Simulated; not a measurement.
A calculation on rock-salt MgS returned lattice constant a 5.184 Å, formation enthalpy -1.723 eV/atom.

For reference: lattice constant a 5.188 Å (measured, corrected for zero-point motion; as tabulated in Goldzak et al. (2022), arXiv:2208.04865); formation enthalpy -1.79 eV/atom (measured, 298 K, not corrected to a static lattice; as tabulated in Zhang et al. (2018), doi:10.1038/s41524-018-0065-z).

Question: Which level of theory produced these numbers?
A) PBE-D4
B) r²SCAN-D4
C) PBE-D3(BJ)
D) LDA

Answer: B, r²SCAN-D4

The others give: LDA 5.129 Å, -1.542 eV/atom; PBE-D4 5.171 Å, -1.587 eV/atom; PBE-D3(BJ) 5.155 Å, -1.557 eV/atom.

The computed formation enthalpies are static-lattice values against hcp Mg and α-S. At PBE-D4 and r²SCAN-D4, a distance in a relaxed elemental reference lies near a switch of the dispersion term, which can move that cell and with it the formation enthalpy.

Unless a cell is named, each level is at its own relaxed cell (LDA 16.87, PBE-D3(BJ) 17.12, PBE-D4 17.29, r²SCAN-D4 17.41 Å³/atom).

The program's density-functional and Hartree–Fock values are scalar-relativistic unless marked +SOC, with PAW data made under PBE.
